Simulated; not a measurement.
With LDA in a plane-wave PAW code, Ge in the diamond structure (Fd-3m) relaxes to a = 5.621 Å. Ge has 4 nearest neighbours from 2.43 Å (tetrahedral).

Electronic character: no gap, with almost no states at the Fermi level (zero-gap or semimetallic).

An equation-of-state fit gives a bulk modulus of 71.7 GPa. The relaxed-ion elastic constants in GPa are C11 = 121, C12 = 47.1, C44 = 61.6. The elastic constants imply a Debye temperature near 356 K. The highest mode at Γ lies at 288 cm⁻¹.

Measured, for comparison: gap (eV) 0.79 [static lattice; as given in Anna Miglio, Véronique Brousseau-Couture, Emile Godbout et al., npj Computational Materials (2020), arXiv:2011.12765] against 0.00 (no spin–orbit coupling); a (Å) 5.644 [static lattice; 0 K; as given in Daniel Mejia-Rodriguez, S. B. Trickey, Physical review. B. (2018), arXiv:1807.09216] against 5.621; B₀ (GPa) 77.3 [static lattice; 0 K; as given in arXiv:2110.11888] against 71.7. The calculation is for a static lattice.

The LDA relaxation kept the symmetry of its start; of distortions, only those at the zone centre were tested. As this level gives no gap, shear constants depend on the k-mesh and smearing (Fermi–Dirac, 0.1 eV here). As this level gives no gap, phonon frequencies hold no LO–TO term and depend on the k-mesh and smearing (Fermi–Dirac, 0.1 eV here). Scalar-relativistic: spin–orbit coupling is off unless named, which matters more the heavier the elements.

Potentials: the earlier of the program's two PAW sets. The files were generated under PBE; for other functionals the program regenerates the frozen cores, and for LDA and PBEsol the local potential too.
